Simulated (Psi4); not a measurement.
**PBE/cc-pVTZ run of NClO (nitrosyl chloride)**

What is the vertical ionisation energy of NClO (nitrosyl chloride) at PBE/cc-pVTZ? 

The results are computed with Psi4 1.11.

21 further runs of the same task are left out: 21 that didn't finish.

**Measured values to compare with.**

From NIST CCCBDB, for the gas: dipole moment 1.9 D.

The results are compared with them further down.

## (1) The system as given

NClO has 3 atoms, charge 0, and is taken as a singlet. SMILES: `O=NCl`. Geometry: relaxed at PBE0-D4/def2-TZVP.

Bond lengths: O1–N2 1.127 Å, N2–Cl3 1.944 Å. Angles: O1–N2–Cl3 113.9°.

## (2) Energy and gradient at PBE/cc-pVTZ

Input file job.py:

```python
import psi4

psi4.set_memory(2200000000)
psi4.set_num_threads(1)
psi4.core.set_output_file('output.dat', False)

mol = psi4.geometry("""
0 1
O
N 1 1.126583
Cl 2 1.943838 1 113.93011
symmetry c1
no_reorient
no_com
""")

psi4.set_options({
    'basis': 'cc-pVTZ',
    'puream': True,
    'e_convergence': 1e-09,
    'd_convergence': 1e-08,
    'scf_type': 'pk',
    'dft_radial_points': 99,
    'dft_spherical_points': 590,
})

e_tot = psi4.gradient("PBE")
print('gradient / Eh bohr^-1')
print(e_tot.np.round(6))
```

Command:

```console
python job.py
```

output.dat:

```text
[...]
  Running in c1 symmetry.
[...]
  Nuclear repulsion =   86.249460500242350
[...]
  Multiplicity = 1
[...]
  Nalpha       = 16
  Nbeta        = 16
[...]
    Number of basis functions: 94
[...]
   @RKS iter   1:  -589.80606102751915   -1.94260e-01   4.06356e-03 ADIIS/DIIS
[...]
   @RKS iter  12:  -589.85719835371322   -1.59162e-12   2.86958e-09 DIIS
[...]
    Orbital Energies [Eh]
    ---------------------
    Doubly Occupied:
       1A   -100.694424     2A    -18.914333     3A    -14.194375
       4A     -9.178384     5A     -7.001977     6A     -6.995605
       7A     -6.992690     8A     -1.213624     9A     -0.759074
      10A     -0.632389    11A     -0.517357    12A     -0.513651
      13A     -0.479965    14A     -0.288415    15A     -0.276937
      16A     -0.265072
[...]
  @RKS Final Energy:  -589.85719835371322
   => Energetics <=
    Nuclear Repulsion Energy =             86.2494605002423498
    One-Electron Energy =                -983.6774704977890451
    Two-Electron Energy =                 350.8280244725721104
    DFT Exchange-Correlation Energy =     -43.2572128287386377
    Empirical Dispersion Energy =           0.0000000000000000
    VV10 Nonlocal Energy =                  0.0000000000000000
    Total Energy =                       -589.8571983537132155
[...]
 Multipole Moments:
 ------------------------------------------------------------------------------------
     Multipole            Electronic (a.u.)      Nuclear  (a.u.)        Total (a.u.)
 ------------------------------------------------------------------------------------
 L = 1.  Multiply by 2.5417464519 to convert [e a0] to [Debye]
 Dipole X            :          0.2417663           -0.7528396           -0.5110733
 Dipole Y            :         -0.1722531            0.5928822            0.4206291
 Dipole Z            :          0.0000000            0.0000000            0.0000000
 Magnitude           :                                                    0.6619099
[...]
  -Total Gradient:
     Atom            X                  Y                   Z
    ------   -----------------  -----------------  -----------------
       1        0.002566710923    -0.043091102841     0.000000000000
       2        0.009561900204     0.036079265633    -0.000000000000
       3       -0.012123353867     0.007008685310     0.000000000000
[...]
```

Standard output:

```text
gradient / Eh bohr^-1
[[ 0.002567 -0.043091  0.      ]
 [ 0.009562  0.036079 -0.      ]
 [-0.012123  0.007009  0.      ]]
```

It took 20 s on 1 thread of Intel Xeon Platinum 8488C (Sapphire Rapids), shared host; peak memory 0.96 GiB.

## (3) The doublet cation at the same level

Input file clno_ase.py:

```python
import numpy as np
from ase.calculators.psi4 import Psi4
from ase import Atoms

a = Atoms(['O', 'N', 'Cl'], positions=[
    [1.000080, -0.338330, 0.513880],
    [0.052050, -0.599550, -0.035840],
    [-1.052130, 0.937900, -0.478040],
])
calc = Psi4(atoms=a, method='pbe', basis='cc-pVTZ', memory='2200MB', num_threads=1, charge=1, multiplicity=2, label='calc', reference='uks')
calc.psi4.set_options({'puream': True, 'e_convergence': 1e-09, 'd_convergence': 1e-08, 'scf_type': 'pk', 'dft_radial_points': 99, 'dft_spherical_points': 590, 'maxiter': 100})
a.calc = calc

forces = a.get_forces()
print(f'energy: {a.get_potential_energy():.6f} eV')
print('forces / eV A^-1')
print(np.round(forces, 5))
```

Command:

```console
python clno_ase.py
```

calc.dat:

```text
[...]
  Running in c1 symmetry.
[...]
  Nuclear repulsion =   86.249462462367362
[...]
  Multiplicity = 2
[...]
  Nalpha       = 16
  Nbeta        = 15
[...]
    Number of basis functions: 94
[...]
   @UKS iter   1:  -589.42636037695354    1.85441e-01   2.45114e-03 ADIIS/DIIS
[...]
   @UKS iter  15:  -589.44653071469656   -6.17320e-11   7.71363e-09 DIIS
[...]
   @S^2 Observed:                7.565690759E-01
[...]
    Orbital Energies [Eh]
    ---------------------
    Alpha Occupied:
       1A   -101.054094     2A    -19.250906     3A    -14.528981
       4A     -9.531912     5A     -7.365621     6A     -7.344795
       7A     -7.344672     8A     -1.528895     9A     -1.092568
      10A     -0.942993    11A     -0.832394    12A     -0.818932
      13A     -0.795408    14A     -0.607381    15A     -0.595178
      16A     -0.589195
    Alpha Virtual:
      17A     -0.477530    18A     -0.423247    19A     -0.079856
      20A      0.029103    21A      0.042541    22A      0.068592
      23A      0.073807    24A      0.087139    25A      0.101045
[...]
  @UKS Final Energy:  -589.44653071469656
   => Energetics <=
    Nuclear Repulsion Energy =             86.2494624623673616
    One-Electron Energy =                -973.2604412412256352
    Two-Electron Energy =                 340.4375072888026352
    DFT Exchange-Correlation Energy =     -42.8730592246409188
    Empirical Dispersion Energy =           0.0000000000000000
    VV10 Nonlocal Energy =                  0.0000000000000000
    Total Energy =                       -589.4465307146965642
[...]
 Multipole Moments:
 ------------------------------------------------------------------------------------
     Multipole            Electronic (a.u.)      Nuclear  (a.u.)        Total (a.u.)
 ------------------------------------------------------------------------------------
 L = 1.  Multiply by 2.5417464519 to convert [e a0] to [Debye]
 Dipole X            :         -0.3611699            0.6856402            0.3244703
 Dipole Y            :          0.2973134           -0.5914381           -0.2941247
 Dipole Z            :         -0.1667493            0.3136485            0.1468992
 Magnitude           :                                                    0.4619196
[...]
  -Total Gradient:
     Atom            X                  Y                   Z
    ------   -----------------  -----------------  -----------------
       1        0.008720152265     0.033601637451     0.008411695757
       2       -0.023033517105    -0.040461594314    -0.017024978815
       3        0.014309424370     0.006864314312     0.008611583540
[...]
```

Standard output:

```text
energy: -16039.657088 eV
forces / eV A^-1
[[-0.44841 -1.72787 -0.43255]
 [ 1.18443  2.08062  0.87546]
 [-0.73582 -0.35298 -0.44283]]
```

Run time: 25 s. Hardware: 1 thread of Intel Xeon Platinum 8488C (Sapphire Rapids), shared host; peak memory 1 GiB.

## (4) Results

At PBE/cc-pVTZ:

| quantity | value |
| --- | --- |
| singlet NClO: total energy | -589.85720 Eh |
| singlet NClO: dipole moment | 1.68 D |
| singlet NClO: HOMO energy | -7.21 eV |
| singlet NClO: LUMO energy | -4.69 eV |
| singlet NClO: HOMO–LUMO gap | 2.52 eV |
| singlet NClO: largest force on an atom | 2.220 eV/Å |
| doublet cation: total energy | -589.44653 Eh |
| doublet cation: HOMO energy (highest over α and β) | -15.68 eV |
| doublet cation: LUMO energy (lowest over α and β) | -15.13 eV |
| doublet cation: ⟨S²⟩ | 0.757 |
| doublet cation: largest force on an atom | 2.549 eV/Å |
| vertical ionisation energy (to the doublet cation) | 11.175 eV |

In words: The vertical ionisation energy comes to 11.17 eV (258 kcal/mol). The largest force (singlet NClO) is 2.22 eV/Å: the shape isn't a stationary point for this species at this level. −ε(HOMO) before ionisation, 7.21 eV, is 3.96 eV below this ionisation energy. At PBE/cc-pVTZ: The measured dipole moment is 1.90 D (NIST CCCBDB); the computed value is 0.22 D (11 %) too low.
